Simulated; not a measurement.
With DFT-LDA with PAW potentials, PbO2 in the rutile structure (P4_2/mnm) relaxes to a = 4.936 Å, c = 3.391 Å. Pb has 6 nearest neighbours from 2.15 Å (octahedral); O has 3 nearest neighbours from 2.15 Å (trigonal planar). Its formation energy from the elements is -911 meV/atom, with no fitted shifts.

Electronic character: metallic (no gap).

An equation-of-state fit gives a bulk modulus of 138 GPa. The highest mode at Γ lies at 637 cm^-1.

Measured, for comparison: a (Å) 4.958 [room temperature; as given in Zenji Hiroi, Progress in Solid State Chemistry (2015), arXiv:1503.02262] against 4.936; c (Å) 3.388 [room temperature; as given in Zenji Hiroi, Progress in Solid State Chemistry (2015), arXiv:1503.02262] against 3.391; ΔH_f (eV/atom) -0.95 [room temperature; 298 K; as given in arXiv:1811.08952] against -0.91. The calculation is for a static lattice.

The LDA relaxation kept the symmetry of its start; of distortions, only those at the zone centre were tested, and some modes there are weakly imaginary. A small band overlap can be real or an error of a semilocal functional. As this level gives no gap, phonon frequencies hold no LO–TO term and depend on the k-mesh and smearing (Fermi–Dirac, 0.1 eV here). The references are the lowest solids computed at this level, not always the standard phases (solids in place of the gases). Spin–orbit coupling is left out wherever it is not named.

Potentials: the later of the program's two PAW sets.
